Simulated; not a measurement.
# CH2F2 (difluoromethane) at HF/STO-3G

Wanted: energy and forces of CH2F2 (difluoromethane). 

Program for the calculation: unnamed code.

**What was measured.**

From NIST CCCBDB, for the gas: dipole moment 1.97 D.

The session ends by setting its results against them.

### Step 1. The structure to begin with

CH2F2 has 5 atoms, charge 0, and is taken as a singlet. As SMILES, `FCF`. Geometry: relaxed at PBE0-D4/def2-TZVP.

Bond lengths: F1–C2 1.351 Å, C2–F3 1.351 Å, C2–H4 1.093 Å, C2–H5 1.094 Å. Angles: F1–C2–F3 108.6°, F1–C2–H4 108.8°, F1–C2–H5 108.8°, F3–C2–H4 108.8°, F3–C2–H5 108.8°, H4–C2–H5 113.0°.

### Step 2. Energy and forces at HF/STO-3G

Contents of molecule.yaml:

```yaml
basis:
  gaussian: {orbitals: STO-3G}
crystal:
  periodic: [false, false, false]
  atoms:
    - {symbol: F, position_ang: [-1.073300, 0.191200, 0.698300]}
    - {symbol: C, position_ang: [0.010100, -0.016900, -0.082300]}
    - {symbol: F, position_ang: [1.090500, -0.179200, 0.713200]}
    - {symbol: H, position_ang: [-0.142700, -0.932900, -0.659500]}
    - {symbol: H, position_ang: [0.165300, 0.864200, -0.711100]}
hamiltonian: {xc: hf}
accuracy: high
output: {forces: true, orbitals: {seedname: orbitals}}
```

On the command line:

```bash
$ dft run molecule.yaml --threads 1 --pin off --max-ram 2610MiB --events-out events.jsonl --progress --plain --runs-dir runs
```

What it wrote:

```text
Warning: RAYON_NUM_THREADS=1 ignored (pool sized by the plan → 1); use --threads N
Functional definition: HF
  name "HF"
  exchange = exact_x
  correlation = 0
295 factors; integrals over basis functions are off by at most 4.2e-8 eV
mean field evaluation 1: about -6381.1902 eV, gradient 2.9e1 eV
mean field evaluation 2: about -6381.3330 eV, gradient 2.9e1 eV
mean field evaluation 4: about -6384.4465 eV, gradient 1.7e0 eV
mean field evaluation 8: about -6384.4607 eV, gradient 1.9e-4 eV
mean field -6384.46065290 eV, -234.6246014513 hartree, gradient 1.1e-8 eV, S^2 0.000000; 0 other end points of the search recorded, 0 dependent functions left out
the calculation of the forces begins
reference -6384.46065290 eV, -234.6246014513 hartree; 13, 13 occupied and 4, 4 virtual orbitals, 295 factors
Total energy: -6384.46065290 eV, -234.6246014513 hartree
Atom 0 at    -1.073300     0.191200     0.698300 Å, force    -1.484333     0.283909     1.034157 eV/Å
Atom 1 at     0.010100    -0.016900    -0.082300 Å, force     0.002353    -0.005339    -0.345318 eV/Å
Atom 2 at     1.090500    -0.179200     0.713200 Å, force     1.479940    -0.223618     1.054684 eV/Å
Atom 3 at    -0.142700    -0.932900    -0.659500 Å, force    -0.059360    -0.380205    -0.862975 eV/Å
Atom 4 at     0.165300     0.864200    -0.711100 Å, force     0.061400     0.325252    -0.880548 eV/Å
Dipole moment:     0.000494    -0.007663    -0.263402 e Å
```

It took 0.14 s on 1 thread of Intel Xeon 6975P-C (Granite Rapids), shared host.

### Step 3. Outcome

At HF/STO-3G:

| quantity | value |
| --- | --- |
| total energy | -234.62460 Eh |
| dipole moment | 1.27 D |
| HOMO energy | -11.10 eV |
| LUMO energy | 16.11 eV |
| HOMO–LUMO gap | 27.21 eV |
| largest force on an atom | 1.831 eV/Å |

What this shows: Mulliken charges run from -0.16 on F3 to +0.18 on C2. The largest force is 1.83 eV/Å: the shape isn't a stationary point for this species at this level. The measured dipole moment is 1.97 D (NIST CCCBDB); the computed value is 0.70 D (36 %) too low.
